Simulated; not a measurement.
# AlMgH (singlet): correlated methods under varied settings at distance Al1–Mg2 = 4.646 Å, part 2 of 2

Gaussian basis; the settings change from run to run. The steps go on from the part before.

## Step 7: CCSDT(Q)/B/def2-SVP

The input, in.yaml:

```yaml
crystal:
  periodic: [false, false, false]
  atoms:
    - {symbol: Al, position_ang: [0.000000, -0.547459, 1.777961]}
    - {symbol: Mg, position_ang: [0.000000, -0.456247, -2.867144]}
    - {symbol: H, position_ang: [0.000000, 1.003706, 1.089183]}
basis:
  gaussian: {orbitals: def2-SVP}
magnetization: {spin_polarized: false}
hamiltonian: {xc: {name: PBE}}
correlation: {method: ccsdt_q_b, electrons: outside_noble_gas}
accuracy: high
```

Command:

```console
> dft run in.yaml --threads 1 --pin off --events-out ev --progress --plain --max-ram 2393MiB
```

Standard output:

```text
Functional definition: PBE
  name "PBE"
  cite "Perdew, Burke & Ernzerhof, Phys. Rev. Lett. 77, 3865 (1996) doi:10.1103/PhysRevLett.77.3865"
  parent pbe
  parameter kappa = 0.804
  parameter beta = 0.06672455060314922
  exchange = pbe_x(kappa = kappa, mu = beta*pi^2/3)
  correlation = pbe_c(beta = beta)
710 factors; integrals over basis functions are off by at most 3.5e-9 eV
mean field evaluation 1: about -12043.7235 eV, gradient 1.2e1 eV
mean field evaluation 2: about -12043.7219 eV, gradient 1.2e1 eV
mean field evaluation 4: about -12044.4155 eV, gradient 1.4e0 eV
mean field evaluation 8: about -12044.4312 eV, gradient 2.4e-2 eV
mean field evaluation 16: about -12044.4312 eV, gradient 9.3e-7 eV
mean field -12044.43121513 eV, -442.6246831472 hartree, gradient 4.3e-8 eV, S^2 0.000000; 0 other end points of the search recorded, 0 dependent functions left out
10 core orbitals not correlated: weight in the atoms' cores, before any rotation towards them, 1.000 or more for the frozen orbitals, at most 0.000 for the correlated occupied ones
reference -12024.63506268 eV, -441.8971879630 hartree; 3, 3 occupied and 28, 28 virtual orbitals, 710 factors
second order -2.01659452 eV of doubles, -0.11297093 eV of singles
cycle   1  -2.64696903 eV  change   -5.2e-1 eV  update   9.0e-2
cycle   2  -2.98923999 eV  change   -3.4e-1 eV  update   4.4e-2
cycle   3  -3.01006031 eV  change   -2.1e-2 eV  update   1.2e-2
cycle   4  -3.01460974 eV  change   -4.5e-3 eV  update   5.3e-3
cycle   5  -3.01549608 eV  change   -8.9e-4 eV  update   1.4e-3
cycle   6  -3.01449662 eV  change    1.0e-3 eV  update   6.5e-4
cycle   7  -3.01435211 eV  change    1.4e-4 eV  update   2.6e-4
cycle   8  -3.01451972 eV  change   -1.7e-4 eV  update   1.1e-4
cycle   9  -3.01456405 eV  change   -4.4e-5 eV  update   4.1e-5
cycle  10  -3.01453202 eV  change    3.2e-5 eV  update   2.2e-5
cycle  11  -3.01453203 eV  change   -1.1e-8 eV  update   1.2e-5
cycle  12  -3.01452929 eV  change    2.7e-6 eV  update   6.2e-6
cycle  13  -3.01453232 eV  change   -3.0e-6 eV  update   3.3e-6
cycle  14  -3.01453414 eV  change   -1.8e-6 eV  update   1.6e-6
cycle  15  -3.01453414 eV  change   -7.4e-9 eV  update   9.1e-7
cycle  16  -3.01453399 eV  change    1.5e-7 eV  update   3.2e-7
cycle  17  -3.01453393 eV  change    6.7e-8 eV  update   9.5e-8
cycle  18  -3.01453385 eV  change    7.8e-8 eV  update   5.0e-8
cycle  19  -3.01453384 eV  change    1.1e-8 eV  update   3.6e-8
cycle  20  -3.01453383 eV  change    5.1e-9 eV  update   3.2e-8
cycle  21  -3.01453382 eV  change    9.9e-9 eV  update   1.6e-8
cycle  22  -3.01453382 eV  change    2.8e-9 eV  update   1.1e-8
cycle  23  -3.01453382 eV  change   -2.3e-9 eV  update   5.0e-9
cycle  24  -3.01453382 eV  change   -1.7e-9 eV  update   2.6e-9
cycle  25  -3.01453382 eV  change  -4.4e-10 eV  update   1.1e-9
cycle  26  -3.01453382 eV  change  -6.1e-11 eV  update  5.3e-10
perturbative correction -0.00132054 eV, -0.0000485291 hartree
Total energy: -12027.65091704 eV, -442.0080185667 hartree
```

It took 2.8 s on 1 thread of Intel Xeon Platinum 8488C, shared host.

From the report: correlation -3.0159 eV; T1 0.028; largest double amplitude 0.13. The orbitals are Kohn-Sham ones, so correlation energy and T1 don't compare with those on Hartree-Fock orbitals.

## Step 8: CISD/6-31G

The input, in.yaml:

```yaml
crystal:
  periodic: [false, false, false]
  atoms:
    - {symbol: Al, position_ang: [0.000000, -0.547459, 1.777961]}
    - {symbol: Mg, position_ang: [0.000000, -0.456247, -2.867144]}
    - {symbol: H, position_ang: [0.000000, 1.003706, 1.089183]}
basis:
  gaussian: {orbitals: 6-31G}
correlation: {active_space: {ras: {orbitals: [3, 0, 15], electrons: 6, max_holes: 2, max_particles: 2}, fixed_orbitals: true}}
accuracy: high
```

The command is unchanged.

Standard output:

```text
Functional definition: HF
  name "HF"
  cite "Fock, Z. Phys. 61, 126 (1930) doi:10.1007/BF01340294"
  parent pbe
  exchange = exact_x
  correlation = 0
585 factors; integrals over basis functions are off by at most 3.7e-9 eV
mean field evaluation 1: about -12027.7988 eV, gradient 5.3e0 eV
mean field evaluation 2: about -12027.7994 eV, gradient 5.3e0 eV
mean field evaluation 4: about -12028.0274 eV, gradient 3.1e-1 eV
mean field evaluation 8: about -12028.0282 eV, gradient 3.3e-4 eV
mean field evaluation 16: about -12026.8021 eV, gradient 8.4e0 eV
mean field -12028.02820815 eV, -442.0218837593 hartree, gradient 3.2e-8 eV, S^2 0.000000; 1 other end points of the search recorded, 0 dependent functions left out
reference -12028.02820815 eV, -442.0218837593 hartree; 13, 13 occupied and 15, 15 virtual orbitals, 585 factors
state -12030.03235168 eV, -442.0955346753 hartree
Total energy: -12030.03235168 eV, -442.0955346753 hartree
```

Run time: 0.45 s. Hardware: 1 thread of Intel Xeon Platinum 8488C, shared host.

From the report: 1,666 determinants.

## Step 9: CISD/6-31G

in.yaml: that of step 8 with these lines changed.

```diff
@@ -7,4 +7,3 @@
 basis:
-  gaussian: {orbitals: 6-31G}
+  gaussian: {orbitals: 6-31G, point_charges: [{charge: -1.00, position_ang: [4.157, -0.710, 0.362]}]}
 correlation: {active_space: {ras: {orbitals: [3, 0, 15], electrons: 6, max_holes: 2, max_particles: 2}, fixed_orbitals: true}}
-accuracy: high
```

The command is unchanged.

Standard output:

```text
Functional definition: HF
  name "HF"
  cite "Fock, Z. Phys. 61, 126 (1930) doi:10.1007/BF01340294"
  parent pbe
  exchange = exact_x
  correlation = 0
302 factors; integrals over basis functions are off by at most 1.5e-4 eV
mean field evaluation 1: about -12028.1334 eV, gradient 5.4e0 eV
mean field evaluation 2: about -12028.1340 eV, gradient 5.4e0 eV
mean field evaluation 4: about -12028.3722 eV, gradient 3.1e-1 eV
mean field evaluation 8: about -12028.3731 eV, gradient 1.7e-4 eV
mean field -12028.37309424 eV, -442.0345580894 hartree, gradient 1.4e-6 eV, S^2 0.000000; 0 other end points of the search recorded, 0 dependent functions left out
reference -12028.37309424 eV, -442.0345580894 hartree; 13, 13 occupied and 15, 15 virtual orbitals, 302 factors
state -12030.33964517 eV, -442.1068275029 hartree
Total energy: -12030.33964517 eV, -442.1068275029 hartree
```

Run time: 0.24 s. Hardware: 1 thread of Intel Xeon Platinum 8488C, shared host.

From the report: 2,746 determinants.

## Step 10: CCSD on UHF/6-31G

The input, in.yaml:

```yaml
crystal:
  periodic: [false, false, false]
  atoms:
    - {symbol: Al, position_ang: [0.000000, -0.547459, 1.777961]}
    - {symbol: Mg, position_ang: [0.000000, -0.456247, -2.867144]}
    - {symbol: H, position_ang: [0.000000, 1.003706, 1.089183]}
basis:
  gaussian: {orbitals: 6-31G, fitting: {mean_field: def2-universal-jkfit}}
magnetization: {spin_polarized: true, initial_magnetization: 0}
correlation: {method: ccsd, electrons: valence, diis_vectors: 12}
```

Same command.

Standard output:

```text
Functional definition: HF
  name "HF"
  cite "Fock, Z. Phys. 61, 126 (1930) doi:10.1007/BF01340294"
  parent pbe
  exchange = exact_x
  correlation = 0
258 factors; integrals over basis functions are off by at most 1.1e-1 eV
mean field evaluation 1: about -12027.8001 eV, gradient 3.8e0 eV
mean field evaluation 2: about -12028.0133 eV, gradient 8.3e-1 eV
mean field evaluation 4: about -12028.0283 eV, gradient 9.2e-4 eV
mean field evaluation 8: about -12028.0283 eV, gradient 1.5e-3 eV
mean field evaluation 16: about -12028.0283 eV, gradient 5.3e-10 eV
mean field evaluation 32: about -12027.9292 eV, gradient 8.2e-1 eV
mean field evaluation 64: about -12028.0279 eV, gradient 2.8e-2 eV
mean field evaluation 96: about -12025.6535 eV, gradient 4.3e0 eV
mean field evaluation 128: about -12025.0856 eV, gradient 1.5e-3 eV
mean field evaluation 160: about -12024.9776 eV, gradient 1.5e-1 eV
mean field evaluation 192: about -12025.2166 eV, gradient 2.5e0 eV
mean field -12028.02830447 eV, -442.0218872988 hartree, gradient 5.3e-10 eV, S^2 0.000719; 16 other end points of the search recorded, 0 dependent functions left out
determinant -12028.02830447 eV, -442.0218872988 hartree, with singles and doubles -12030.26872140 eV, -442.1042211023 hartree
determinant -12026.13196814 eV, -441.9521982241 hartree, with singles and doubles -12028.25645204 eV, -442.0302715673 hartree
determinant -12026.11439954 eV, -441.9515525899 hartree, with singles and doubles -12028.20364383 eV, -442.0283309013 hartree
determinant -12025.08554670 eV, -441.9137429457 hartree, with singles and doubles -12026.04372943 eV, -441.9489555114 hartree
determinant -12025.03667588 eV, -441.9119469758 hartree, with singles and doubles -12027.57688735 eV, -442.0052980259 hartree
determinant -12024.97061661 eV, -441.9095193424 hartree, with singles and doubles -12027.60389234 eV, -442.0062904407 hartree
determinant -12024.92531471 eV, -441.9078545285 hartree, with singles and doubles -12025.88075249 eV, -441.9429662191 hartree
determinant -12024.75785460 eV, -441.9017004830 hartree, with singles and doubles -12027.47293440 eV, -442.0014778254 hartree
determinant -12028.02830424 eV, -442.0218872903 hartree, with singles and doubles -12030.26865293 eV, -442.1042185861 hartree
determinant -12028.02830447 eV, -442.0218872988 hartree, with singles and doubles -12030.26821304 eV, -442.1042024206 hartree
determinant -12028.02830424 eV, -442.0218872903 hartree, with singles and doubles -12030.26821387 eV, -442.1042024509 hartree
6 core orbitals not correlated, not the lowest: weight in the atoms' cores, before any rotation towards them, 1.000 or more for the frozen orbitals, at most 0.000 for the correlated occupied ones
reference -12028.02830424 eV, -442.0218872903 hartree; 7, 7 occupied and 15, 15 virtual orbitals, 258 factors
second order -1.39450624 eV of doubles, -0.00000000 eV of singles
cycle   1  -2.23990951 eV  change    1.2e-7 eV  update   1.8e-6
Total energy: -12030.26821375 eV, -442.1042024466 hartree
```

Wall time 1.8 s (1 thread of Intel Xeon Platinum 8488C, shared host).

From the report: ⟨S²⟩ of the determinant 0.000 (pure singlet: 0.00); correlation -2.2399 eV; T1 0.009; largest double amplitude 0.12.

## Step 11: All runs side by side

Where basis and cores are those of an earlier FCI/6-31G run (-12030.2104 eV), and the state is the same kind, the miss against it is given.

```tsv
level	correlated	functions	energy (eV)	from FCI (meV)	time
MP2 on UHF/6-31G	outside noble gas	28	-12029.3432	867.2	0.63 s
BCCD on RHF/6-31G	all	28	-12030.3525		0.84 s
MP2 on UHF/6-31G	all	28	-12029.5151		0.45 s
CCSD on RHF/6-31G	outside noble gas	28	-12030.1941	16.3	0.45 s
MP2 on UHF/cc-pVDZ	valence	41	-12031.1666		1.4 s
CCSDT(Q)/B/def2-SVP (on PBE orbitals)	outside noble gas	41	-12027.6509		2.8 s
CISD/6-31G	outside noble gas	28	-12030.0324	178.1	0.45 s
CISD/6-31G (beside a point charge)	outside noble gas	28	-12030.3396		0.24 s
CCSD on UHF/6-31G	valence	28	-12030.2682		1.8 s
```

## Step 12: Summary of results

The summary covers parts 1 to 2.

| quantity | value |
| --- | --- |
| runs | 9 |
| quickest | CISD/6-31G (beside a point charge), 0.24 s |
| slowest | CCSDT(Q)/B/def2-SVP (on PBE orbitals), 2.8 s |

What this shows: Total energies in different bases, with other cores or another treatment of relativity can't be set against each other. CCSDT(Q)/B/def2-SVP (on PBE orbitals) took 12 times as long as CISD/6-31G (beside a point charge); the jobs differ in more than the method. Among the correlated runs with a miss given, it spans +16 to +867 meV.
